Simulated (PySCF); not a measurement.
# Thiophene, 2,5-dihydro- (C4H6S): NMR shifts, electronic excitations and K edges in gas and solvents

Aim: compute the NMR shifts, electronic excitations and K edges of Thiophene, 2,5-dihydro- (C4H6S) (`C1=CCSC1`), and see what a dielectric continuum does where one was used.

The runs use PySCF 2.14.0, with density-fitted response routines of our own; the level of theory stands in each step. All values are computed, except where a source is named. Atoms are numbered from 0 throughout.

**The experiment to reproduce.**

NIST CCCBDB Release 22 (SRD 101), experimental dipoles reports, for the gas: dipole moment 1.75 D.

How close the calculation comes is told below.

## Step 1: Starting geometry

11 atoms, charge 0, multiplicity 1; geometry from: GFN2-xTB.

Bonds of the start (Å): C0–C1 1.32, C1–C2 1.49, C2–S3 1.83, S3–C4 1.83, C4–C0 1.49, C0–H5 1.08, C1–H6 1.08, C2–H7 1.09, C2–H8 1.09, C4–H9 1.09, C4–H10 1.09.

## Step 2: Relaxing the molecule at PBE0-D3(BJ)/def2-SVP

Job settings and geometry (Å):

```
{"job": {"xc": "PBE0", "basis": "def2-SVP", "d3": "d3bj", "grid": 1, "kind": "geom"}, "charge": 0, "multiplicity": 1}
C     -0.618750     0.833002    -0.282923
C      0.652654     0.851697     0.071103
C      1.281461    -0.454243     0.415482
S     -0.031783    -1.712791     0.204073
C     -1.298669    -0.492317    -0.304507
H     -1.189920     1.706027    -0.554051
H      1.257627     1.742096     0.127097
H      1.634269    -0.481469     1.448491
H      2.115248    -0.697903    -0.246074
H     -2.134887    -0.538277     0.396190
H     -1.661827    -0.753151    -1.300844
```

Standard output:

```text
step   0  E = -553.64692116  max force = 0.011228
step   1  E = -553.64820122  max force = 0.001951
step   2  E = -553.64821357  max force = 0.000400
optimisation converged
```

Wall time 12 s (1 thread, shared host).

The steps of the relaxation:

```csv
step,energy from step 0 (eV),largest force component (eV/Å)
0,0.0000,0.5774
1,-0.0348,0.1003
2,-0.0352,0.0206
```

Distances of close pairs at the start and the end, largest changes first:

```csv
bond,before (Å),after (Å),change (Å)
C0–H5,1.078,1.094,+0.016
C1–H6,1.078,1.094,+0.016
C0–C1,1.320,1.333,+0.014
C2–H8,1.092,1.104,+0.012
C4–H9,1.092,1.104,+0.012
C2–H7,1.092,1.104,+0.012
C4–H10,1.092,1.104,+0.012
C0–C4,1.490,1.496,+0.006
```

The next job starts from the end point, and lists it.

```csv
at the end point,value
point group (found at 0.08 Å tolerance),C2v
"rotational constants (GHz, main isotopes)","6.639, 4.791, 2.884"
dipole moment (D),1.82
```

## Step 3: Nuclear shieldings: PBE0/pcSseg-1 in acetonitrile

Job settings and geometry (Å):

```
{"job": {"kind": "nmr", "xc": "PBE0", "basis": "pcSseg-1", "solvent": "acetonitrile", "pop": true}, "charge": 0, "multiplicity": 1}
C     -0.613429     0.886619    -0.259899
C      0.670459     0.905781     0.099655
C      1.293474    -0.408467     0.447954
S     -0.025246    -1.660274     0.247197
C     -1.290320    -0.446875    -0.274721
H     -1.169484     1.787543    -0.535481
H      1.263495     1.823924     0.145599
H      1.672605    -0.419490     1.484417
H      2.145986    -0.644512    -0.212158
H     -2.151494    -0.475767     0.415007
H     -1.670491    -0.701234    -1.279229
```

With the program's defaults for keys left out, this is: GIAO PBE0/pcSseg-1 NMR shielding, non-relativistic, IEF-PCM acetonitrile.

Standard output:

```text
coarse grid: 9688 points
cycle   1  E = -553.7935241266  dE =  5.663e-01  |g| = 2.388e-01  |ddm| = 3.038e+00
cycle   2  E = -553.7992487835  dE = -5.725e-03  |g| = 2.067e-01  |ddm| = 4.739e-01
cycle   3  E = -553.8103620088  dE = -1.111e-02  |g| = 3.117e-02  |ddm| = 2.081e-01
cycle   4  E = -553.8105883471  dE = -2.263e-04  |g| = 1.089e-02  |ddm| = 4.302e-02
cycle   5  E = -553.8106146467  dE = -2.630e-05  |g| = 3.495e-03  |ddm| = 1.456e-02
cycle   6  E = -553.8106172136  dE = -2.567e-06  |g| = 7.315e-04  |ddm| = 3.234e-03
final grid: 88816 points
cycle   7  E = -553.8433462060  dE = -1.669e-05  |g| = 6.984e-03  |ddm| = 2.470e-02
cycle   8  E = -553.8433402804  dE =  5.926e-06  |g| = 8.536e-03  |ddm| = 1.322e-02
cycle   9  E = -553.8433588873  dE = -1.861e-05  |g| = 3.873e-04  |ddm| = 7.291e-03
cycle  10  E = -553.8433589213  dE = -3.398e-08  |g| = 1.190e-04  |ddm| = 4.194e-04
cycle  11  E = -553.8433589246  dE = -3.306e-09  |g| = 2.775e-05  |ddm| = 1.053e-04
cycle  12  E = -553.8433589247  dE = -1.430e-10  |g| = 1.386e-05  |ddm| = 3.318e-05
converged SCF energy = -553.8433589247

GIAO shielding tensors (ppm)
atom      isotropic    diamagn.    paramagn.     s11        s22        s33       span
  0 C       47.412     254.594    -207.182    -59.593     69.299    132.530    192.123
  1 C       47.438     254.614    -207.175    -59.585     69.335    132.565    192.150
  2 C      139.632     248.708    -109.076    102.664    147.230    169.001     66.337
  3 S      565.496    1055.007    -489.511    331.570    544.374    820.543    488.972
  4 C      139.661     248.646    -108.985    102.746    147.225    169.013     66.266
  5 H       25.167      29.905      -4.738     23.194     24.761     27.546      4.352
  6 H       25.168      29.893      -4.726     23.195     24.759     27.549      4.354
  7 H       27.358      28.429      -1.071     22.079     25.473     34.523     12.444
  8 H       27.357      28.464      -1.107     22.072     25.473     34.525     12.453
  9 H       27.359      28.439      -1.080     22.080     25.471     34.527     12.446
 10 H       27.358      28.473      -1.115     22.073     25.474     34.526     12.453
```

It took 12 s on 1 thread, shared host.

The references, computed at this level on geometries of the same kind, shield at (ppm): 1H TMS 31.24, 13C TMS 185.5, 33S CS2 495. Their shielding less the atom's gives the shift. The references are single molecules in the same continuum. Atoms listed in one row are averaged.

```csv
atoms,environment,σ (ppm),δ (ppm)
"C0, C1",alkene CH,47.4,138.0
"C2, C4",allylic sp3 CH2 bonded to S,139.6,45.8
"H5, H6",hydrogen on an alkene CH,25.17,6.07
"H7, H8, H9, H10",hydrogen on an allylic sp3 CH2 bonded to S,27.36,3.88
S3,sulfide sulfur,565,-70
```

Charges from the same density, by scheme (e):

```csv
atoms,Mulliken,IAO,Hirshfeld,ESP fit
"C0, C1",-0.17,-0.16,-0.05,-0.26
"C2, C4",-0.26,-0.34,-0.07,0.13
S3,-0.11,0.01,-0.07,-0.39
```

Mayer bond orders: C0–C1 1.91, C1–C2 1.02, C2–S3 0.98, S3–C4 0.98, C4–C0 1.02.

Ring of atoms C0, C1, C2, S3, C4: NICS(0) -6.0, NICS(1) -3.7, NICS(1)zz -4.5 ppm (means of both faces).

## Step 4: Shielding tensors: PBE0/pcSseg-1 in chloroform

The job, as its differences from that of step 3:

```diff
@@ -1,2 +1,2 @@
-{"job": {"kind": "nmr", "xc": "PBE0", "basis": "pcSseg-1", "solvent": "acetonitrile", "pop": true}, "charge": 0, "multiplicity": 1}
+{"job": {"kind": "nmr", "xc": "PBE0", "basis": "pcSseg-1", "solvent": "chloroform", "pop": false}, "charge": 0, "multiplicity": 1}
 C     -0.613429     0.886619    -0.259899
```

Level: GIAO PBE0/pcSseg-1 NMR shielding, non-relativistic, IEF-PCM chloroform.

Standard output:

```text
coarse grid: 9688 points
cycle   1  E = -553.7914135922  dE =  5.684e-01  |g| = 2.414e-01  |ddm| = 3.038e+00
cycle   2  E = -553.7970309887  dE = -5.617e-03  |g| = 2.119e-01  |ddm| = 4.847e-01
cycle   3  E = -553.8087007795  dE = -1.167e-02  |g| = 3.202e-02  |ddm| = 2.168e-01
cycle   4  E = -553.8089372107  dE = -2.364e-04  |g| = 1.147e-02  |ddm| = 4.595e-02
cycle   5  E = -553.8089670522  dE = -2.984e-05  |g| = 3.670e-03  |ddm| = 1.575e-02
cycle   6  E = -553.8089698963  dE = -2.844e-06  |g| = 7.412e-04  |ddm| = 3.328e-03
final grid: 88816 points
cycle   7  E = -553.8417090944  dE = -1.654e-05  |g| = 7.030e-03  |ddm| = 2.465e-02
cycle   8  E = -553.8417024817  dE =  6.613e-06  |g| = 8.711e-03  |ddm| = 1.354e-02
cycle   9  E = -553.8417219171  dE = -1.944e-05  |g| = 3.953e-04  |ddm| = 7.629e-03
cycle  10  E = -553.8417219523  dE = -3.528e-08  |g| = 1.201e-04  |ddm| = 4.321e-04
cycle  11  E = -553.8417219557  dE = -3.335e-09  |g| = 3.083e-05  |ddm| = 1.103e-04
cycle  12  E = -553.8417219559  dE = -1.746e-10  |g| = 1.623e-05  |ddm| = 3.762e-05
converged SCF energy = -553.8417219559

GIAO shielding tensors (ppm)
atom      isotropic    diamagn.    paramagn.     s11        s22        s33       span
  0 C       47.528     254.600    -207.071    -59.396     69.556    132.425    191.822
  1 C       47.556     254.621    -207.065    -59.386     69.591    132.462    191.848
  2 C      139.586     248.691    -109.105    103.401    146.727    168.630     65.229
  3 S      559.676    1054.841    -495.165    327.187    536.321    815.520    488.333
  4 C      139.617     248.630    -109.013    103.486    146.725    168.640     65.154
  5 H       25.235      29.977      -4.742     23.289     24.838     27.579      4.290
  6 H       25.236      29.966      -4.730     23.291     24.836     27.582      4.291
  7 H       27.406      28.489      -1.082     22.155     25.526     34.537     12.382
  8 H       27.404      28.524      -1.120     22.147     25.527     34.539     12.392
  9 H       27.407      28.499      -1.092     22.156     25.525     34.541     12.385
 10 H       27.406      28.535      -1.129     22.149     25.529     34.541     12.392
```

It took 12 s on 1 thread, shared host.

Key values: δ C0 137.6, C2 45.6, S3 -64, H5 6.01, H7 3.84 ppm (means over like atoms).

## Step 5: TDDFT and polarisability: CAM-B3LYP/def2-SVPD

The job, as its differences from that of step 4:

```diff
@@ -1,2 +1,2 @@
-{"job": {"kind": "nmr", "xc": "PBE0", "basis": "pcSseg-1", "solvent": "chloroform", "pop": false}, "charge": 0, "multiplicity": 1}
+{"job": {"kind": "uv", "xc": "CAM-B3LYP", "basis": "def2-SVPD", "dynamic": true, "nstates": 6, "ntriplets": 0}, "charge": 0, "multiplicity": 1}
 C     -0.613429     0.886619    -0.259899
```

Method: TDDFT CAM-B3LYP/def2-SVPD, vertical, gas phase, core orbitals frozen in the response.

Standard output:

```text
coarse grid: 9688 points
cycle   1  E = -553.8040313768  dE =  6.633e-01  |g| = 2.294e-01  |ddm| = 4.985e+00
cycle   2  E = -553.8183429034  dE = -1.431e-02  |g| = 1.476e-01  |ddm| = 9.373e-01
cycle   3  E = -553.8240127857  dE = -5.670e-03  |g| = 3.100e-02  |ddm| = 3.155e-01
cycle   4  E = -553.8242817795  dE = -2.690e-04  |g| = 9.860e-03  |ddm| = 7.994e-02
cycle   5  E = -553.8243067196  dE = -2.494e-05  |g| = 2.916e-03  |ddm| = 2.550e-02
cycle   6  E = -553.8243092244  dE = -2.505e-06  |g| = 6.778e-04  |ddm| = 7.474e-03
final grid: 88816 points
cycle   7  E = -553.8934106112  dE = -1.980e-05  |g| = 2.813e-03  |ddm| = 6.024e-02
cycle   8  E = -553.8934107389  dE = -1.276e-07  |g| = 2.840e-03  |ddm| = 1.161e-02
cycle   9  E = -553.8934128542  dE = -2.115e-06  |g| = 1.485e-04  |ddm| = 4.985e-03
cycle  10  E = -553.8934128611  dE = -6.893e-09  |g| = 8.670e-05  |ddm| = 5.289e-04
cycle  11  E = -553.8934128632  dE = -2.089e-09  |g| = 1.575e-05  |ddm| = 2.007e-04
cycle  12  E = -553.8934128633  dE = -9.004e-11  |g| = 4.041e-06  |ddm| = 4.760e-05
converged SCF energy = -553.8934128633

Static polarisability (au): isotropic 64.554, principal 49.957 67.957 75.747

Singlet excitations
state   eV       nm        f      main configurations
  1   5.1936    238.7   0.00000   H->L+1 0.76, H->L+8 0.13
  2   5.7298    216.4   0.01998   H->L 0.99
  3   5.9644    207.9   0.02622   H->L+2 0.87
  4   6.2946    197.0   0.00237   H->L+3 0.86
  5   6.8136    182.0   0.02828   H->L+4 0.98
  6   7.0306    176.3   0.00000   H->L+5 0.41, H->L+8 0.33, H->L+1 0.21
```

Run time: 20 s. Hardware: 1 thread, shared host.

The orbitals next to the gap, with their largest atomic shares:

```csv
orbital,eV,atoms
HOMO−3,-11.71,"S3 26 %, C4 18 %, C2 18 %"
HOMO−2,-10.27,"S3 63 %, C2 11 %, C4 11 %"
HOMO−1,-8.93,"C1 33 %, C0 33 %, S3 9 %"
HOMO,-7.56,"S3 63 %, C4 11 %, C2 11 %"
LUMO,1.32,"C0 32 %, C1 32 %, C4 7 %"
LUMO+1,1.36,"S3 69 %, C2 6 %, C4 6 %"
LUMO+2,1.37,"S3 26 %, C0 14 %, C1 14 %"
```

With each of the 6 states as a Gaussian band of 0.4 eV half-width at 1/e, the curve within the window shown has maxima at 211 nm (ε 1,800), 182 nm (ε 1,200) L/(mol cm). Beyond the last state computed it falls off for lack of states. The curve at chosen wavelengths:

```
 nm  ε (L/mol/cm)
169           216
173           539
177           928
181          1161
185          1126
189           949
193           853
197           964
201          1244
205          1550
209          1735
213          1724
217          1528
221          1218
225           883
229           586
233           359
237           204
241           109
245            54
249            26
253            12
257             5
261             2
265             1
269             0
```

Further results of this job:

```csv
property,computed,measured
dipole moment (D),1.83,1.75
polarisability (Å³),9.57,–
HOMO–LUMO gap (eV),8.88,–
−ε(HOMO) (eV),7.56,–
C6 with itself (au),1657,–
```

Measured: gas; NIST CCCBDB Release 22 (SRD 101), experimental dipoles.

(Continued in part 2 of 2.)
